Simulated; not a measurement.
**O₂ (triplet): B3LYP, wB97X-V over a scan of the distance O1–O2, 6-31G**

How well do these functionals follow the top wave-function level for O₂ (triplet) over a scan of the distance O1–O2?

Program: an electronic-structure code, Gaussian basis. Level of theory: 6-31G, all electrons in the functionals. These are calculated values, not measurements.

Plan: B3LYP, wB97X-V, at 0.957 Å; 1.098 Å; 1.193 Å; 1.288 Å; 1.421 Å; 1.678 Å; 1.882 Å; 2.257 Å; 2.583 Å; 3.232 Å; 4.105 Å.

24 further runs of the same task are left out: 4 for a known fault of the program, 18 that didn't finish, 2 set aside as unsound or not needed.

### 1 The geometry

The geometry derives from a PBE0/def2-TZVP stationary point (not a proven minimum). One bond is set to the value named and the two fragments are kept rigid.

2 atoms, charge 0, spin multiplicity 3.

Atoms are counted from 1 here; the program's logs count them from 0.

Bond lengths: O1–O2 1.193 Å.

No dispersion term is added; wB97X-V holds VV10 nonlocal correlation. B3LYP takes the VWN-RPA correlation.

The geometry shown and the zero of energy belong to the point 1.193 Å. The yardstick, FCI, and other wave-function levels (R restricted, U unrestricted, valence and pair active spaces) come from earlier runs.

### 2 B3LYP, 0.957 Å

in.yaml

```yaml
crystal:
  periodic: [false, false, false]
  atoms:
    - {symbol: O, position_ang: [0.000000, 0.000000, 0.000000]}
    - {symbol: O, position_ang: [0.000000, 0.000000, 0.957000]}
basis:
  gaussian: {orbitals: 6-31G}
magnetization: {spin_polarized: true, initial_magnetization: 2}
hamiltonian: {xc: {name: B3LYP}}
```

Started as:

```sh
$ dft run in.yaml --threads 1 --pin off --events-out ev --progress --plain --max-ram 2393MiB
```

Output:

```text
Functional definition: B3LYP
  name "B3LYP"
  cite "Stephens, Devlin, Chabalowski & Frisch, J. Phys. Chem. 98, 11623 (1994) doi:10.1021/j100096a001"
  cite "Becke, Phys. Rev. A 38, 3098 (1988) doi:10.1103/PhysRevA.38.3098"
  cite "Lee, Yang & Parr, Phys. Rev. B 37, 785 (1988) doi:10.1103/PhysRevB.37.785"
  cite "Vosko, Wilk & Nusair, Can. J. Phys. 58, 1200 (1980) doi:10.1139/p80-159"
  parameter a0 = 0.2
  parameter ax = 0.72
  parameter ac = 0.81
  exchange = (1 - a0 - ax)*slater_x + ax*b88_x + a0*exact_x
  correlation = (1 - ac)*vwn_rpa_c + ac*lyp_c
157 factors; integrals over basis functions are off by at most 9.3e-5 eV
mean field evaluation 1: about -4082.3399 eV, gradient 1.4e1 eV
mean field evaluation 2: about -4082.7492 eV, gradient 9.3e0 eV
mean field evaluation 4: about -4083.0569 eV, gradient 3.0e-2 eV
mean field evaluation 8: about -4083.0339 eV, gradient 2.6e-3 eV
mean field -4083.03387777 eV, -150.0487274284 hartree, gradient 2.8e-5 eV, S^2 2.003919; 0 other end points of the search recorded, 0 dependent functions left out
reference -4083.03394916 eV, -150.0487300518 hartree; 9, 7 occupied and 9, 11 virtual orbitals, 157 factors
Total energy: -4083.03394916 eV, -150.0487300518 hartree
```

It took 0.33 s on 1 thread of Arm Neoverse V1, shared host.

From the report: ⟨S²⟩ of the determinant 2.004 (pure triplet: 2.00).

### 3 B3LYP, 1.098 Å

in.yaml: that of step 2 with these lines changed.

```diff
@@ -4,3 +4,3 @@
     - {symbol: O, position_ang: [0.000000, 0.000000, 0.000000]}
-    - {symbol: O, position_ang: [0.000000, 0.000000, 0.957000]}
+    - {symbol: O, position_ang: [0.000000, 0.000000, 1.098000]}
 basis:
```

Launched as before.

Output, shortened:

```text
Functional definition: B3LYP
  name "B3LYP"
  cite "Stephens, Devlin, Chabalowski & Frisch, J. Phys. Chem. 98, 11623 (1994) doi:10.1021/j100096a001"
  cite "Becke, Phys. Rev. A 38, 3098 (1988) doi:10.1103/PhysRevA.38.3098"
  cite "Lee, Yang & Parr, Phys. Rev. B 37, 785 (1988) doi:10.1103/PhysRevB.37.785"
  cite "Vosko, Wilk & Nusair, Can. J. Phys. 58, 1200 (1980) doi:10.1139/p80-159"
[...]
155 factors; integrals over basis functions are off by at most 9.5e-5 eV
[...]
mean field -4087.95298582 eV, -150.2295013149 hartree, gradient 1.8e-5 eV, S^2 2.005394; 0 other end points of the search recorded, 0 dependent functions left out
reference -4087.95305948 eV, -150.2295040219 hartree; 9, 7 occupied and 9, 11 virtual orbitals, 155 factors
Total energy: -4087.95305948 eV, -150.2295040219 hartree
```

Wall time 0.36 s (1 thread of Arm Neoverse V1, shared host).

From the report: ⟨S²⟩ of the determinant 2.005 (pure triplet: 2.00).

### 4 B3LYP, 1.193 Å

in.yaml: that of step 3 with these lines changed.

```diff
@@ -4,3 +4,3 @@
     - {symbol: O, position_ang: [0.000000, 0.000000, 0.000000]}
-    - {symbol: O, position_ang: [0.000000, 0.000000, 1.098000]}
+    - {symbol: O, position_ang: [0.000000, 0.000000, 1.192820]}
 basis:
```

The command is unchanged.

Output, shortened:

```text
Functional definition: B3LYP
  name "B3LYP"
  cite "Stephens, Devlin, Chabalowski & Frisch, J. Phys. Chem. 98, 11623 (1994) doi:10.1021/j100096a001"
  cite "Becke, Phys. Rev. A 38, 3098 (1988) doi:10.1103/PhysRevA.38.3098"
  cite "Lee, Yang & Parr, Phys. Rev. B 37, 785 (1988) doi:10.1103/PhysRevB.37.785"
  cite "Vosko, Wilk & Nusair, Can. J. Phys. 58, 1200 (1980) doi:10.1139/p80-159"
[...]
155 factors; integrals over basis functions are off by at most 9.7e-5 eV
[...]
mean field -4088.92725901 eV, -150.2653051940 hartree, gradient 9.4e-6 eV, S^2 2.006148; 0 other end points of the search recorded, 0 dependent functions left out
reference -4088.92733337 eV, -150.2653079269 hartree; 9, 7 occupied and 9, 11 virtual orbitals, 155 factors
Total energy: -4088.92733337 eV, -150.2653079269 hartree
```

Wall time 0.33 s (1 thread of Arm Neoverse V1, shared host).

From the report: ⟨S²⟩ of the determinant 2.006 (pure triplet: 2.00).

### 5 B3LYP, 1.288 Å

in.yaml: that of step 4 with these lines changed.

```diff
@@ -4,3 +4,3 @@
     - {symbol: O, position_ang: [0.000000, 0.000000, 0.000000]}
-    - {symbol: O, position_ang: [0.000000, 0.000000, 1.192820]}
+    - {symbol: O, position_ang: [0.000000, 0.000000, 1.288000]}
 basis:
```

Launched as before.

Output, shortened:

```text
Functional definition: B3LYP
  name "B3LYP"
  cite "Stephens, Devlin, Chabalowski & Frisch, J. Phys. Chem. 98, 11623 (1994) doi:10.1021/j100096a001"
  cite "Becke, Phys. Rev. A 38, 3098 (1988) doi:10.1103/PhysRevA.38.3098"
  cite "Lee, Yang & Parr, Phys. Rev. B 37, 785 (1988) doi:10.1103/PhysRevB.37.785"
  cite "Vosko, Wilk & Nusair, Can. J. Phys. 58, 1200 (1980) doi:10.1139/p80-159"
[...]
155 factors; integrals over basis functions are off by at most 9.8e-5 eV
[...]
mean field -4089.03089205 eV, -150.2691136381 hartree, gradient 8.0e-6 eV, S^2 2.006694; 0 other end points of the search recorded, 0 dependent functions left out
reference -4089.03096679 eV, -150.2691163846 hartree; 9, 7 occupied and 9, 11 virtual orbitals, 155 factors
Total energy: -4089.03096679 eV, -150.2691163846 hartree
```

Run time: 0.3 s. Hardware: 1 thread of Arm Neoverse V1, shared host.

From the report: ⟨S²⟩ of the determinant 2.007 (pure triplet: 2.00).

From 1.193 Å: -2.4 kcal/mol.

### 6 B3LYP, 1.421 Å

in.yaml: that of step 5 with these lines changed.

```diff
@@ -4,3 +4,3 @@
     - {symbol: O, position_ang: [0.000000, 0.000000, 0.000000]}
-    - {symbol: O, position_ang: [0.000000, 0.000000, 1.288000]}
+    - {symbol: O, position_ang: [0.000000, 0.000000, 1.421000]}
 basis:
```

Same command.

Output, shortened:

```text
Functional definition: B3LYP
  name "B3LYP"
  cite "Stephens, Devlin, Chabalowski & Frisch, J. Phys. Chem. 98, 11623 (1994) doi:10.1021/j100096a001"
  cite "Becke, Phys. Rev. A 38, 3098 (1988) doi:10.1103/PhysRevA.38.3098"
  cite "Lee, Yang & Parr, Phys. Rev. B 37, 785 (1988) doi:10.1103/PhysRevB.37.785"
  cite "Vosko, Wilk & Nusair, Can. J. Phys. 58, 1200 (1980) doi:10.1139/p80-159"
[...]
153 factors; integrals over basis functions are off by at most 9.9e-5 eV
[...]
mean field -4088.47357053 eV, -150.2486324500 hartree, gradient 1.4e-5 eV, S^2 2.007158; 0 other end points of the search recorded, 0 dependent functions left out
reference -4088.47364558 eV, -150.2486352081 hartree; 9, 7 occupied and 9, 11 virtual orbitals, 153 factors
Total energy: -4088.47364558 eV, -150.2486352081 hartree
```

Wall time 0.33 s (1 thread of Arm Neoverse V1, shared host).

From the report: ⟨S²⟩ of the determinant 2.007 (pure triplet: 2.00).

From 1.193 Å: +10.5 kcal/mol.

### 7 B3LYP, 1.678 Å

in.yaml: that of step 6 with these lines changed.

```diff
@@ -4,3 +4,3 @@
     - {symbol: O, position_ang: [0.000000, 0.000000, 0.000000]}
-    - {symbol: O, position_ang: [0.000000, 0.000000, 1.421000]}
+    - {symbol: O, position_ang: [0.000000, 0.000000, 1.678000]}
 basis:
```

The command is unchanged.

Output, shortened:

```text
Functional definition: B3LYP
  name "B3LYP"
  cite "Stephens, Devlin, Chabalowski & Frisch, J. Phys. Chem. 98, 11623 (1994) doi:10.1021/j100096a001"
  cite "Becke, Phys. Rev. A 38, 3098 (1988) doi:10.1103/PhysRevA.38.3098"
  cite "Lee, Yang & Parr, Phys. Rev. B 37, 785 (1988) doi:10.1103/PhysRevB.37.785"
  cite "Vosko, Wilk & Nusair, Can. J. Phys. 58, 1200 (1980) doi:10.1139/p80-159"
[...]
151 factors; integrals over basis functions are off by at most 1.1e-4 eV
[...]
mean field -4086.60141423 eV, -150.1798319748 hartree, gradient 1.3e-5 eV, S^2 2.006702; 5 other end points of the search recorded, 0 dependent functions left out
reference -4086.60149010 eV, -150.1798347633 hartree; 9, 7 occupied and 9, 11 virtual orbitals, 151 factors
Total energy: -4086.60149010 eV, -150.1798347633 hartree
```

Wall time 0.84 s (1 thread of Arm Neoverse V1, shared host).

From the report: ⟨S²⟩ of the determinant 2.007 (pure triplet: 2.00).

From 1.193 Å: +53.6 kcal/mol.

### 8 B3LYP, 1.882 Å

in.yaml: that of step 7 with these lines changed.

```diff
@@ -4,3 +4,3 @@
     - {symbol: O, position_ang: [0.000000, 0.000000, 0.000000]}
-    - {symbol: O, position_ang: [0.000000, 0.000000, 1.678000]}
+    - {symbol: O, position_ang: [0.000000, 0.000000, 1.882000]}
 basis:
```

The command is unchanged.

Output, shortened:

```text
Functional definition: B3LYP
  name "B3LYP"
  cite "Stephens, Devlin, Chabalowski & Frisch, J. Phys. Chem. 98, 11623 (1994) doi:10.1021/j100096a001"
  cite "Becke, Phys. Rev. A 38, 3098 (1988) doi:10.1103/PhysRevA.38.3098"
  cite "Lee, Yang & Parr, Phys. Rev. B 37, 785 (1988) doi:10.1103/PhysRevB.37.785"
  cite "Vosko, Wilk & Nusair, Can. J. Phys. 58, 1200 (1980) doi:10.1139/p80-159"
[...]
150 factors; integrals over basis functions are off by at most 2.1e-4 eV
[...]
mean field -4085.33563529 eV, -150.1333154569 hartree, gradient 1.2e-5 eV, S^2 2.254980; 8 other end points of the search recorded, 0 dependent functions left out
reference -4085.33571511 eV, -150.1333183902 hartree; 9, 7 occupied and 9, 11 virtual orbitals, 150 factors
Total energy: -4085.33571511 eV, -150.1333183902 hartree
```

It took 1.4 s on 1 thread of Arm Neoverse V1, shared host.

From the report: ⟨S²⟩ of the determinant 2.255 (pure triplet: 2.00).

From 1.193 Å: +82.8 kcal/mol.

### 9 B3LYP, 2.257 Å

in.yaml: that of step 8 with these lines changed.

```diff
@@ -4,3 +4,3 @@
     - {symbol: O, position_ang: [0.000000, 0.000000, 0.000000]}
-    - {symbol: O, position_ang: [0.000000, 0.000000, 1.882000]}
+    - {symbol: O, position_ang: [0.000000, 0.000000, 2.257000]}
 basis:
```

The command is unchanged.

Output, shortened:

```text
Functional definition: B3LYP
  name "B3LYP"
  cite "Stephens, Devlin, Chabalowski & Frisch, J. Phys. Chem. 98, 11623 (1994) doi:10.1021/j100096a001"
  cite "Becke, Phys. Rev. A 38, 3098 (1988) doi:10.1103/PhysRevA.38.3098"
  cite "Lee, Yang & Parr, Phys. Rev. B 37, 785 (1988) doi:10.1103/PhysRevB.37.785"
  cite "Vosko, Wilk & Nusair, Can. J. Phys. 58, 1200 (1980) doi:10.1139/p80-159"
[...]
152 factors; integrals over basis functions are off by at most 1.6e-4 eV
[...]
mean field -4084.44478306 eV, -150.1005772415 hartree, gradient 3.0e-6 eV, S^2 2.800704; 16 other end points of the search recorded, 0 dependent functions left out
reference -4084.44486843 eV, -150.1005803788 hartree; 9, 7 occupied and 9, 11 virtual orbitals, 152 factors
Total energy: -4084.44486843 eV, -150.1005803788 hartree
```

Run time: 3.7 s. Hardware: 1 thread of Arm Neoverse V1, shared host.

From the report: ⟨S²⟩ of the determinant 2.801 (pure triplet: 2.00). The determinant is far from a pure spin state, so its energy mixes those of several spin states (harmless only where they are near-degenerate, as at dissociation).

From 1.193 Å: +103.4 kcal/mol.

### 10 B3LYP, 2.583 Å

in.yaml: that of step 9 with these lines changed.

```diff
@@ -4,3 +4,3 @@
     - {symbol: O, position_ang: [0.000000, 0.000000, 0.000000]}
-    - {symbol: O, position_ang: [0.000000, 0.000000, 2.257000]}
+    - {symbol: O, position_ang: [0.000000, 0.000000, 2.583000]}
 basis:
```

Same command.

Output, shortened:

```text
Functional definition: B3LYP
  name "B3LYP"
  cite "Stephens, Devlin, Chabalowski & Frisch, J. Phys. Chem. 98, 11623 (1994) doi:10.1021/j100096a001"
  cite "Becke, Phys. Rev. A 38, 3098 (1988) doi:10.1103/PhysRevA.38.3098"
  cite "Lee, Yang & Parr, Phys. Rev. B 37, 785 (1988) doi:10.1103/PhysRevB.37.785"
  cite "Vosko, Wilk & Nusair, Can. J. Phys. 58, 1200 (1980) doi:10.1139/p80-159"
[...]
153 factors; integrals over basis functions are off by at most 1.8e-4 eV
[...]
mean field -4084.23992592 eV, -150.0930488804 hartree, gradient 3.3e-6 eV, S^2 2.999962; 25 other end points of the search recorded, 0 dependent functions left out
reference -4084.24001940 eV, -150.0930523155 hartree; 9, 7 occupied and 9, 11 virtual orbitals, 153 factors
Total energy: -4084.24001940 eV, -150.0930523155 hartree
```

Run time: 7 s. Hardware: 1 thread of Arm Neoverse V1, shared host.

From the report: ⟨S²⟩ of the determinant 3.000 (pure triplet: 2.00). The determinant is far from a pure spin state, so its energy mixes those of several spin states (harmless only where they are near-degenerate, as at dissociation).

From 1.193 Å: +108.1 kcal/mol.

### 11 B3LYP, 3.232 Å

in.yaml: that of step 10 with these lines changed.

```diff
@@ -4,3 +4,3 @@
     - {symbol: O, position_ang: [0.000000, 0.000000, 0.000000]}
-    - {symbol: O, position_ang: [0.000000, 0.000000, 2.583000]}
+    - {symbol: O, position_ang: [0.000000, 0.000000, 3.232000]}
 basis:
```

The command is unchanged.

Output, shortened:

```text
Functional definition: B3LYP
  name "B3LYP"
  cite "Stephens, Devlin, Chabalowski & Frisch, J. Phys. Chem. 98, 11623 (1994) doi:10.1021/j100096a001"
  cite "Becke, Phys. Rev. A 38, 3098 (1988) doi:10.1103/PhysRevA.38.3098"
  cite "Lee, Yang & Parr, Phys. Rev. B 37, 785 (1988) doi:10.1103/PhysRevB.37.785"
  cite "Vosko, Wilk & Nusair, Can. J. Phys. 58, 1200 (1980) doi:10.1139/p80-159"
[...]
151 factors; integrals over basis functions are off by at most 1.2e-4 eV
[...]
mean field -4084.13362615 eV, -150.0891424359 hartree, gradient 7.7e-6 eV, S^2 3.001589; 19 other end points of the search recorded, 0 dependent functions left out
reference -4084.13372504 eV, -150.0891460698 hartree; 9, 7 occupied and 9, 11 virtual orbitals, 151 factors
Total energy: -4084.13372504 eV, -150.0891460698 hartree
```

Wall time 10 s (1 thread of Arm Neoverse V1, shared host).

From the report: ⟨S²⟩ of the determinant 3.002 (pure triplet: 2.00). The determinant is far from a pure spin state, so its energy mixes those of several spin states (harmless only where they are near-degenerate, as at dissociation).

From 1.193 Å: +110.5 kcal/mol.

### 12 B3LYP, 4.105 Å

in.yaml: that of step 11 with these lines changed.

```diff
@@ -4,3 +4,3 @@
     - {symbol: O, position_ang: [0.000000, 0.000000, 0.000000]}
-    - {symbol: O, position_ang: [0.000000, 0.000000, 3.232000]}
+    - {symbol: O, position_ang: [0.000000, 0.000000, 4.105000]}
 basis:
```

The command is unchanged.

Output, shortened:

```text
Functional definition: B3LYP
  name "B3LYP"
  cite "Stephens, Devlin, Chabalowski & Frisch, J. Phys. Chem. 98, 11623 (1994) doi:10.1021/j100096a001"
  cite "Becke, Phys. Rev. A 38, 3098 (1988) doi:10.1103/PhysRevA.38.3098"
  cite "Lee, Yang & Parr, Phys. Rev. B 37, 785 (1988) doi:10.1103/PhysRevB.37.785"
  cite "Vosko, Wilk & Nusair, Can. J. Phys. 58, 1200 (1980) doi:10.1139/p80-159"
[...]
150 factors; integrals over basis functions are off by at most 1.0e-4 eV
[...]
mean field -4084.10195816 eV, -150.0879786585 hartree, gradient 4.2e-6 eV, S^2 3.001498; 17 other end points of the search recorded, 0 dependent functions left out
reference -4084.10206546 eV, -150.0879826019 hartree; 9, 7 occupied and 9, 11 virtual orbitals, 150 factors
Total energy: -4084.10206546 eV, -150.0879826019 hartree
```

Wall time 12 s (1 thread of Arm Neoverse V1, shared host).

From the report: ⟨S²⟩ of the determinant 3.001 (pure triplet: 2.00). The determinant is far from a pure spin state, so its energy mixes those of several spin states (harmless only where they are near-degenerate, as at dissociation).

From 1.193 Å: +111.3 kcal/mol.

### 13 wB97X-V, 0.957 Å

in.yaml

```yaml
crystal:
  periodic: [false, false, false]
  atoms:
    - {symbol: O, position_ang: [0.000000, 0.000000, 0.000000]}
    - {symbol: O, position_ang: [0.000000, 0.000000, 0.957000]}
basis:
  gaussian: {orbitals: 6-31G}
magnetization: {spin_polarized: true, initial_magnetization: 2}
hamiltonian: {xc: {name: wB97X-V}}
```

Same command.

Output, shortened:

```text
Functional definition: wB97X-V
  name "wB97X-V"
  cite "Mardirossian & Head-Gordon, Phys. Chem. Chem. Phys. 16, 9904 (2014) doi:10.1039/C3CP54374A"
  cite "Becke, J. Chem. Phys. 107, 8554 (1997) doi:10.1063/1.475007"
  cite "Vydrov & Van Voorhis, J. Chem. Phys. 133, 244103 (2010) doi:10.1063/1.3521275"
[...]
      + integral(e_c_pw_opposite_spin*poly(b97_u_opposite, cos0, cos1)) + vv10(b, c)
157 factors; integrals over basis functions are off by at most 9.3e-5 eV
77 factors; integrals over basis functions are off by at most 1.3e-6 eV
[...]
mean field -4081.67958922 eV, -149.9989582422 hartree, gradient 3.9e-5 eV, S^2 2.003987; 0 other end points of the search recorded, 0 dependent functions left out
reference -4081.67958898 eV, -149.9989582331 hartree; 9, 7 occupied and 9, 11 virtual orbitals, 157 factors
Total energy: -4081.67958898 eV, -149.9989582331 hartree
```

Run time: 1.1 s. Hardware: 1 thread of Arm Neoverse V1, shared host.

From the report: ⟨S²⟩ of the determinant 2.004 (pure triplet: 2.00).

### 14 wB97X-V, 1.098 Å

in.yaml: that of step 13 with these lines changed.

```diff
@@ -4,3 +4,3 @@
     - {symbol: O, position_ang: [0.000000, 0.000000, 0.000000]}
-    - {symbol: O, position_ang: [0.000000, 0.000000, 0.957000]}
+    - {symbol: O, position_ang: [0.000000, 0.000000, 1.098000]}
 basis:
```

Same command.

Output, shortened:

```text
Functional definition: wB97X-V
  name "wB97X-V"
  cite "Mardirossian & Head-Gordon, Phys. Chem. Chem. Phys. 16, 9904 (2014) doi:10.1039/C3CP54374A"
  cite "Becke, J. Chem. Phys. 107, 8554 (1997) doi:10.1063/1.475007"
  cite "Vydrov & Van Voorhis, J. Chem. Phys. 133, 244103 (2010) doi:10.1063/1.3521275"
[...]
      + integral(e_c_pw_opposite_spin*poly(b97_u_opposite, cos0, cos1)) + vv10(b, c)
155 factors; integrals over basis functions are off by at most 9.5e-5 eV
78 factors; integrals over basis functions are off by at most 2.0e-6 eV
[...]
mean field -4086.58088312 eV, -150.1790774705 hartree, gradient 3.0e-5 eV, S^2 2.005587; 0 other end points of the search recorded, 0 dependent functions left out
reference -4086.58088281 eV, -150.1790774594 hartree; 9, 7 occupied and 9, 11 virtual orbitals, 155 factors
Total energy: -4086.58088281 eV, -150.1790774594 hartree
```

Wall time 1.1 s (1 thread of Arm Neoverse V1, shared host).

From the report: ⟨S²⟩ of the determinant 2.006 (pure triplet: 2.00).

### 15 wB97X-V, 1.193 Å

in.yaml: that of step 14 with these lines changed.

```diff
@@ -4,3 +4,3 @@
     - {symbol: O, position_ang: [0.000000, 0.000000, 0.000000]}
-    - {symbol: O, position_ang: [0.000000, 0.000000, 1.098000]}
+    - {symbol: O, position_ang: [0.000000, 0.000000, 1.192820]}
 basis:
```

Launched as before.

Output, shortened:

```text
Functional definition: wB97X-V
  name "wB97X-V"
  cite "Mardirossian & Head-Gordon, Phys. Chem. Chem. Phys. 16, 9904 (2014) doi:10.1039/C3CP54374A"
  cite "Becke, J. Chem. Phys. 107, 8554 (1997) doi:10.1063/1.475007"
  cite "Vydrov & Van Voorhis, J. Chem. Phys. 133, 244103 (2010) doi:10.1063/1.3521275"
[...]
      + integral(e_c_pw_opposite_spin*poly(b97_u_opposite, cos0, cos1)) + vv10(b, c)
155 factors; integrals over basis functions are off by at most 9.7e-5 eV
78 factors; integrals over basis functions are off by at most 1.9e-6 eV
[...]
mean field -4087.50287335 eV, -150.2129599866 hartree, gradient 1.4e-5 eV, S^2 2.006477; 0 other end points of the search recorded, 0 dependent functions left out
reference -4087.50287302 eV, -150.2129599747 hartree; 9, 7 occupied and 9, 11 virtual orbitals, 155 factors
Total energy: -4087.50287302 eV, -150.2129599747 hartree
```

It took 1.1 s on 1 thread of Arm Neoverse V1, shared host.

From the report: ⟨S²⟩ of the determinant 2.006 (pure triplet: 2.00).

### 16 wB97X-V, 1.288 Å

in.yaml: that of step 15 with these lines changed.

```diff
@@ -4,3 +4,3 @@
     - {symbol: O, position_ang: [0.000000, 0.000000, 0.000000]}
-    - {symbol: O, position_ang: [0.000000, 0.000000, 1.192820]}
+    - {symbol: O, position_ang: [0.000000, 0.000000, 1.288000]}
 basis:
```

The command is unchanged.

Output, shortened:

```text
Functional definition: wB97X-V
  name "wB97X-V"
  cite "Mardirossian & Head-Gordon, Phys. Chem. Chem. Phys. 16, 9904 (2014) doi:10.1039/C3CP54374A"
  cite "Becke, J. Chem. Phys. 107, 8554 (1997) doi:10.1063/1.475007"
  cite "Vydrov & Van Voorhis, J. Chem. Phys. 133, 244103 (2010) doi:10.1063/1.3521275"
[...]
      + integral(e_c_pw_opposite_spin*poly(b97_u_opposite, cos0, cos1)) + vv10(b, c)
155 factors; integrals over basis functions are off by at most 9.8e-5 eV
78 factors; integrals over basis functions are off by at most 1.8e-6 eV
[...]
mean field -4087.53129048 eV, -150.2140042968 hartree, gradient 1.4e-5 eV, S^2 2.007191; 0 other end points of the search recorded, 0 dependent functions left out
reference -4087.53129014 eV, -150.2140042843 hartree; 9, 7 occupied and 9, 11 virtual orbitals, 155 factors
Total energy: -4087.53129014 eV, -150.2140042843 hartree
```

Run time: 1.1 s. Hardware: 1 thread of Arm Neoverse V1, shared host.

From the report: ⟨S²⟩ of the determinant 2.007 (pure triplet: 2.00).

From 1.193 Å: -0.7 kcal/mol.

(Continued in part 2 of 2.)
